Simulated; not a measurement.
# AlH₃+ (doublet): one geometry, many settings at a displaced geometry (v2)

Aim: run AlH₃+ (doublet) at one geometry under a spread of methods and options, and see what each costs and gives.

Program: an electronic-structure code, Gaussian basis. Level of theory: the settings change from run to run. These are calculated values, not measurements.

18 further runs of the same task are left out: 9 for a known fault of the program, 5 that didn't finish, 4 set aside as unsound or not needed.

### Step 1. What is computed

The geometry is a PBE0/def2-TZVP stationary point (not a proven minimum) with its atoms shifted at random (size 0.100 Å).

4 atoms, charge 1, spin multiplicity 2.

Atoms are counted from 1 here; the program's logs count them from 0.

Bond lengths: Al1–H2 1.559 Å, Al1–H3 1.564 Å. Angles: H2–Al1–H3 164.9°.

### Step 2. NEVPT2(5,4)/cc-pVDZ

File in.yaml:

```yaml
crystal:
  periodic: [false, false, false]
  atoms:
    - {symbol: Al, position_ang: [0.008676, 0.060334, -0.001231]}
    - {symbol: H, position_ang: [-0.156198, 0.237750, -1.540835]}
    - {symbol: H, position_ang: [-0.079578, 0.205327, 1.553381]}
    - {symbol: H, position_ang: [0.003531, -2.058158, 0.020397]}
basis:
  gaussian: {orbitals: cc-pVDZ}
total_charge: 1
magnetization: {spin_polarized: false, initial_magnetization: 1}
correlation: {method: sc_nevpt2, electrons: valence, active_space: {window: {electrons: 5, orbitals: 4}, states: [{multiplicity: 2, weights: [0.5, 0.5, 1, 1]}, {multiplicity: 4, weights: [1]}]}}
output: {forces: true}
```

Started as:

```console
> dft run in.yaml --threads 1 --pin off --events-out ev --progress --plain --max-ram 2393MiB
```

Log, cut to the lines that bear on the results:

```text
Functional definition: HF
  name "HF"
  cite "Fock, Z. Phys. 61, 126 (1930) doi:10.1007/BF01340294"
  parent pbe
[...]
603 factors; integrals over basis functions are off by at most 2.2e-7 eV
[...]
mean field -6619.99914207 eV, -243.2804812744 hartree, gradient 2.8e-6 eV, S^2 0.750000; 0 other end points of the search recorded, 0 dependent functions left out
reference -6619.99914207 eV, -243.2804812744 hartree; 8, 7 occupied and 25, 26 virtual orbitals, 603 factors
state -6619.84355458 eV, -243.2747635396 hartree
state -6614.92441517 eV, -243.0939885005 hartree
state -6613.15927643 eV, -243.0291208483 hartree
state -6612.96116028 eV, -243.0218402142 hartree
state -6619.84355458 eV, -243.2747635396 hartree; corrected -6621.23257671 eV, -243.3258091615 hartree
state -6614.92441517 eV, -243.0939885005 hartree; corrected -6616.93746708 eV, -243.1679667938 hartree
state -6613.15927643 eV, -243.0291208483 hartree; corrected -6614.75486934 eV, -243.0877578062 hartree
state -6612.96116028 eV, -243.0218402142 hartree; corrected -6614.73113717 eV, -243.0868856652 hartree
state -6613.97216354 eV, -243.0589938986 hartree
state -6613.97216354 eV, -243.0589938986 hartree; corrected -6615.51678565 eV, -243.1157577143 hartree
[...]
WARN: the results are in doubt because close orbitals or states may skew the forces
Total energy: -6616.02195351 eV, -243.1343222908 hartree
Atom 0 at     0.008676     0.060334    -0.001231 Å, force     1.609150    -2.134115     0.282270 eV/Å
Atom 1 at    -0.156198     0.237750    -1.540835 Å, force    -0.834258     0.627120    -1.632864 eV/Å
Atom 2 at    -0.079578     0.205327     1.553381 Å, force    -0.730988     0.599687     1.386052 eV/Å
Atom 3 at     0.003531    -2.058158     0.020397 Å, force    -0.043904     0.907308    -0.035458 eV/Å
Dipole moment:    -0.196686     0.100367    -0.029305 e Å
In doubt: close orbitals or states may skew the forces
```

Wall time 3.6 s (1 thread of Intel Xeon at 2.50GHz, shared host).

From the report: 24 determinants; active occupations (of the averaged states) 1.82, 1.37, 1.13, 0.67. The program marks this result as in doubt; its last lines say why.

### Step 3. CCSD/6-31G*

File in.yaml:

```yaml
crystal:
  periodic: [false, false, false]
  atoms:
    - {symbol: Al, position_ang: [0.008676, 0.060334, -0.001231]}
    - {symbol: H, position_ang: [-0.156198, 0.237750, -1.540835]}
    - {symbol: H, position_ang: [-0.079578, 0.205327, 1.553381]}
    - {symbol: H, position_ang: [0.003531, -2.058158, 0.020397]}
basis:
  gaussian: {orbitals: "6-31G*"}
total_charge: 1
magnetization: {spin_polarized: true, initial_magnetization: 1}
hamiltonian: {xc: {name: B3LYP}}
correlation: {method: ccsd, electrons: outside_noble_gas, diis_vectors: 1}
```

Same command.

Log, cut to the lines that bear on the results:

```text
Functional definition: B3LYP
  name "B3LYP"
  cite "Stephens, Devlin, Chabalowski & Frisch, J. Phys. Chem. 98, 11623 (1994) doi:10.1021/j100096a001"
  cite "Becke, Phys. Rev. A 38, 3098 (1988) doi:10.1103/PhysRevA.38.3098"
  cite "Lee, Yang & Parr, Phys. Rev. B 37, 785 (1988) doi:10.1103/PhysRevB.37.785"
  cite "Vosko, Wilk & Nusair, Can. J. Phys. 58, 1200 (1980) doi:10.1139/p80-159"
[...]
261 factors; integrals over basis functions are off by at most 5.4e-4 eV
[...]
mean field -6634.53185992 eV, -243.8145488050 hartree, gradient 2.9e-6 eV, S^2 0.752148; 0 other end points of the search recorded, 0 dependent functions left out
5 core orbitals not correlated: weight in the atoms' cores, before any rotation towards them, 1.000 or more for the frozen orbitals, at most 0.000 for the correlated occupied ones
reference -6619.24322420 eV, -243.2527018053 hartree; 3, 2 occupied and 17, 18 virtual orbitals, 261 factors
second order -1.17416779 eV of doubles, -0.13521863 eV of singles
cycle   1  -1.56923326 eV  change   -2.6e-1 eV  update   4.2e-2
[...]
cycle  12  -1.68730894 eV  change    2.7e-8 eV  update   4.4e-6
Total energy: -6620.93053315 eV, -243.3147092653 hartree
```

Run time: 2 s. Hardware: 1 thread of Intel Xeon at 2.50GHz, shared host.

From the report: ⟨S²⟩ of the determinant 0.752 (pure doublet: 0.75); correlation -1.6873 eV; T1 0.026; largest double amplitude 0.05. The orbitals are Kohn-Sham ones, so correlation energy and T1 don't compare with those on Hartree-Fock orbitals.

### Step 4. CCSD(T) on ROHF/def2-SVP

File in.yaml:

```yaml
crystal:
  periodic: [false, false, false]
  atoms:
    - {symbol: Al, position_ang: [0.008676, 0.060334, -0.001231]}
    - {symbol: H, position_ang: [-0.156198, 0.237750, -1.540835]}
    - {symbol: H, position_ang: [-0.079578, 0.205327, 1.553381]}
    - {symbol: H, position_ang: [0.003531, -2.058158, 0.020397]}
basis:
  gaussian: {orbitals: def2-SVP}
total_charge: 1
magnetization: {spin_polarized: false, initial_magnetization: 1}
correlation: {method: ccsd_t, electrons: all, diis_vectors: 2}
scf: {lower_state_search: off}
```

The command is unchanged.

Log, cut to the lines that bear on the results:

```text
Functional definition: HF
  name "HF"
  cite "Fock, Z. Phys. 61, 126 (1930) doi:10.1007/BF01340294"
  parent pbe
[...]
313 factors; integrals over basis functions are off by at most 1.6e-3 eV
[...]
mean field -6617.82863396 eV, -243.2007165726 hartree, gradient 1.1e-6 eV, S^2 0.750000; 0 other end points of the search recorded, 0 dependent functions left out
reference -6617.82863396 eV, -243.2007165726 hartree; 8, 7 occupied and 25, 26 virtual orbitals, 313 factors
second order -1.64645760 eV of doubles, -0.00698606 eV of singles
cycle   1  -1.97530610 eV  change   -3.2e-1 eV  update   4.7e-2
[...]
cycle  12  -2.13335365 eV  change    1.1e-5 eV  update   1.3e-5
perturbative correction -0.02786542 eV, -0.0010240353 hartree
Total energy: -6619.98985303 eV, -243.2801399084 hartree
Checks for a lower state left out: stability, starts, cluster_reference, orbital_swaps, neighbouring_geometries, increment
```

Wall time 2 s (1 thread of Intel Xeon at 2.50GHz, shared host).

From the report: correlation -2.1612 eV; T1 0.011; largest double amplitude 0.05.

### Step 5. BCCD(T) on ROHF/cc-pVDZ

in.yaml, as its differences from that of step 4:

```diff
@@ -8,6 +8,6 @@
 basis:
-  gaussian: {orbitals: def2-SVP}
+  gaussian: {orbitals: cc-pVDZ}
 total_charge: 1
 magnetization: {spin_polarized: false, initial_magnetization: 1}
-correlation: {method: ccsd_t, electrons: all, diis_vectors: 2}
+correlation: {method: bccd_t, electrons: outside_noble_gas}
 scf: {lower_state_search: off}
```

Launched as before.

Log, cut to the lines that bear on the results:

```text
Functional definition: HF
  name "HF"
  cite "Fock, Z. Phys. 61, 126 (1930) doi:10.1007/BF01340294"
  parent pbe
[...]
308 factors; integrals over basis functions are off by at most 1.6e-3 eV
[...]
mean field -6619.99911834 eV, -243.2804804025 hartree, gradient 2.8e-6 eV, S^2 0.750000; 0 other end points of the search recorded, 0 dependent functions left out
5 core orbitals not correlated: weight in the atoms' cores, before any rotation towards them, 1.000 or more for the frozen orbitals, at most 0.000 for the correlated occupied ones
reference -6619.99911834 eV, -243.2804804025 hartree; 3, 2 occupied and 25, 26 virtual orbitals, 308 factors
second order -1.43039141 eV of doubles, -0.00700701 eV of singles
cycle   1  -1.78402755 eV  change   -3.5e-1 eV  update   4.8e-2
[...]
cycle  12  -1.94202580 eV  change    2.6e-6 eV  update   3.3e-6
perturbative correction -0.02187781 eV, -0.0008039946 hartree
Total energy: -6621.96302195 eV, -243.3526525288 hartree
Checks for a lower state left out: stability, starts, cluster_reference, orbital_swaps, neighbouring_geometries, increment
```

Run time: 1.1 s. Hardware: 1 thread of Intel Xeon at 2.50GHz, shared host.

From the report: correlation -1.9639 eV; largest double amplitude 0.05.

### Step 6. CASSCF(3,7)/6-31++G**

in.yaml, as its differences from that of step 5:

```diff
@@ -8,6 +8,7 @@
 basis:
-  gaussian: {orbitals: cc-pVDZ}
+  gaussian: {orbitals: "6-31++G**"}
 total_charge: 1
 magnetization: {spin_polarized: false, initial_magnetization: 1}
-correlation: {method: bccd_t, electrons: outside_noble_gas}
-scf: {lower_state_search: off}
+correlation: {active_space: {window: {electrons: 3, orbitals: 7}}}
+scf: {lower_state_search: light}
+output: {forces: true}
```

The command is unchanged.

Log, cut to the lines that bear on the results:

```text
Functional definition: HF
  name "HF"
  cite "Fock, Z. Phys. 61, 126 (1930) doi:10.1007/BF01340294"
  parent pbe
[...]
350 factors; integrals over basis functions are off by at most 1.3e-3 eV
[...]
mean field -6619.59544873 eV, -243.2656458180 hartree, gradient 1.4e-6 eV, S^2 0.750000; 0 other end points of the search recorded, 0 dependent functions left out
reference -6619.59544873 eV, -243.2656458180 hartree; 8, 7 occupied and 33, 34 virtual orbitals, 350 factors
state -6620.38191432 eV, -243.2945478952 hartree
[...]
Total energy: -6620.38191432 eV, -243.2945478952 hartree
Atom 0 at     0.008676     0.060334    -0.001231 Å, force    -0.349463     0.245447     0.040969 eV/Å
Atom 1 at    -0.156198     0.237750    -1.540835 Å, force     0.170276    -0.043449     0.227953 eV/Å
Atom 2 at    -0.079578     0.205327     1.553381 Å, force     0.159601    -0.043996    -0.271737 eV/Å
Atom 3 at     0.003531    -2.058158     0.020397 Å, force     0.019585    -0.158002     0.002815 eV/Å
Dipole moment:     0.082809    -0.167701     0.026892 e Å
```

Run time: 3.9 s. Hardware: 1 thread of Intel Xeon at 2.50GHz, shared host.

From the report: 147 determinants; active occupations 1.96, 1.00, 0.02, 0.01, 0.01, 0.00, 0.00.

### Step 7. BCCD/def2-TZVP

File in.yaml:

```yaml
crystal:
  periodic: [false, false, false]
  atoms:
    - {symbol: Al, position_ang: [0.008676, 0.060334, -0.001231]}
    - {symbol: H, position_ang: [-0.156198, 0.237750, -1.540835]}
    - {symbol: H, position_ang: [-0.079578, 0.205327, 1.553381]}
    - {symbol: H, position_ang: [0.003531, -2.058158, 0.020397]}
basis:
  gaussian: {orbitals: def2-TZVP}
total_charge: 1
magnetization: {spin_polarized: true, initial_magnetization: 1}
hamiltonian: {xc: {name: B3LYP}}
correlation: {method: bccd, electrons: outside_noble_gas}
accuracy: high
scf: {lower_state_search: off}
output: {forces: true}
```

The command is unchanged.

Log, cut to the lines that bear on the results:

```text
Functional definition: B3LYP
  name "B3LYP"
  cite "Stephens, Devlin, Chabalowski & Frisch, J. Phys. Chem. 98, 11623 (1994) doi:10.1021/j100096a001"
  cite "Becke, Phys. Rev. A 38, 3098 (1988) doi:10.1103/PhysRevA.38.3098"
  cite "Lee, Yang & Parr, Phys. Rev. B 37, 785 (1988) doi:10.1103/PhysRevB.37.785"
  cite "Vosko, Wilk & Nusair, Can. J. Phys. 58, 1200 (1980) doi:10.1139/p80-159"
[...]
905 factors; integrals over basis functions are off by at most 3.8e-9 eV
[...]
mean field -6635.27884833 eV, -243.8420001225 hartree, gradient 2.6e-8 eV, S^2 0.752436; 0 other end points of the search recorded, 0 dependent functions left out
5 core orbitals not correlated: weight in the atoms' cores, before any rotation towards them, 1.000 or more for the frozen orbitals, at most 0.000 for the correlated occupied ones
reference -6619.84412739 eV, -243.2747845901 hartree; 3, 2 occupied and 47, 48 virtual orbitals, 905 factors
second order -1.69202565 eV of doubles, -0.15954265 eV of singles
cycle   1  -2.18257123 eV  change   -3.3e-1 eV  update   4.6e-2
[...]
cycle  26  -2.32478635 eV  change  -2.5e-11 eV  update  3.8e-10
[...]
Total energy: -6622.16891374 eV, -243.3602189126 hartree
Atom 0 at     0.008676     0.060334    -0.001231 Å, force    -0.284743     0.001654     0.079775 eV/Å
Atom 1 at    -0.156198     0.237750    -1.540835 Å, force     0.133804    -0.012471     0.090152 eV/Å
Atom 2 at    -0.079578     0.205327     1.553381 Å, force     0.132048    -0.010390    -0.164558 eV/Å
Atom 3 at     0.003531    -2.058158     0.020397 Å, force     0.018891     0.021207    -0.005368 eV/Å
Dipole moment:     0.078546    -0.185153    -0.000732 e Å
Checks for a lower state left out: starts, cluster_reference, orbital_swaps, neighbouring_geometries, increment
```

Wall time 31 s (1 thread of Intel Xeon at 2.50GHz, shared host); peak memory 0.4 GiB.

From the report: ⟨S²⟩ of the determinant 0.752 (pure doublet: 0.75); correlation -2.3248 eV; largest double amplitude 0.04.

### Step 8. The runs in one table

 † marks a result that the program doubts.

| level | correlated | functions | energy (eV) | time |
| --- | --- | --- | --- | --- |
| NEVPT2(5,4)/cc-pVDZ (mean of several states) † | valence | 33 | -6616.0220 | 3.6 s |
| CCSD/6-31G* (on B3LYP orbitals) | outside noble gas | 25 | -6620.9305 | 2 s |
| CCSD(T) on ROHF/def2-SVP | all | 33 | -6619.9899 | 2 s |
| BCCD(T) on ROHF/cc-pVDZ | outside noble gas | 33 | -6621.9630 | 1.1 s |
| CASSCF(3,7)/6-31++G** |  | 41 | -6620.3819 | 3.9 s |
| BCCD/def2-TZVP (on B3LYP orbitals) | outside noble gas | 55 | -6622.1689 | 31 s |

### Step 9. Summary of results

```
quantity                                     value
    runs                                         6
quickest            BCCD(T) on ROHF/cc-pVDZ, 1.1 s
 slowest  BCCD/def2-TZVP (on B3LYP orbitals), 31 s
```

**Reading.** Total energies in different bases, with other cores or another treatment of relativity can't be set against each other. BCCD/def2-TZVP (on B3LYP orbitals) took 27 times as long as BCCD(T) on ROHF/cc-pVDZ; the jobs differ in more than the method.
